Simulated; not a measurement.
A calculation on 2H WS₂ returned lattice constant a 3.188 Å, lattice parameter c 14.888 Å, equilibrium volume per atom 21.93 Å³/atom (the minimum of a fit of energy against volume, which differs slightly from the volume that a and c give, as the layers are so weakly bound at this level).

For reference: lattice constant a 3.153 Å (measured, 300 K, no zero-point or thermal correction; as tabulated in arXiv:1605.07067); lattice parameter c 12.323 Å (measured, 300 K, not corrected to a static lattice; as tabulated in arXiv:1605.07067).

Which level of theory produced these numbers?
A. HSE06
B. PBEsol
C. PBE
D. r²SCAN+rVV10

C, PBE

The others give: PBEsol 3.146 Å, 12.694 Å, 18.14 Å³/atom; HSE06 3.158 Å, 14.262 Å, 20.53 Å³/atom; r²SCAN+rVV10 3.170 Å, 12.491 Å, 18.12 Å³/atom.

Unless a cell is named, each level is at its own relaxed cell.

Caveats: the cell comes from a level without a dispersion term, which matters for the spacing of layers, chains or molecules (PBEsol, HSE06, PBE). The program's density-functional and Hartree–Fock values are scalar-relativistic unless marked +SOC, with PAW data made under PBE.
